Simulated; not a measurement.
Results of r²SCAN+rVV10 (PAW) for chalcopyrite CdSnP2.

Numerical settings: plane-wave cutoff 560 eV, 8×8×8 k mesh, Fermi–Dirac smearing 0.01 eV, scalar-relativistic PAW data made under PBE.

Response to compression and expansion (c/a stays at 1.954):

Shape and atoms are relaxed at each volume.

| V (Å³/atom) | P (GPa) | direct gap at Γ (eV) |
|---|---|---|
| 24.216 | 3.00 | 1.011 |
| 24.721 | 1.41 | 0.911 |
| 25.225 | -0.02 | 0.812 |
| 25.730 | -1.29 | 0.716 |
| 26.234 | -2.43 | 0.623 |

A straight line through the gaps at Γ against ln V gives a volume deformation potential dE_g(Γ)/d ln V of -4.9 eV: the gap at Γ widens under compression.

Measured, for comparison: band gap 1.17 eV (temperature not stated, not corrected to a static lattice, direct or pseudo-direct at Γ; as tabulated in Ghosh et al. (2024), arXiv:2401.16805).

Note: the relaxation could not lower the start's symmetry, so the cell can be a saddle point above a distorted one; the bulk modulus comes from volumes at which shape and atoms were relaxed.

Spin–orbit coupling is not included.

The program is a quantum-chemistry and plane-wave code.
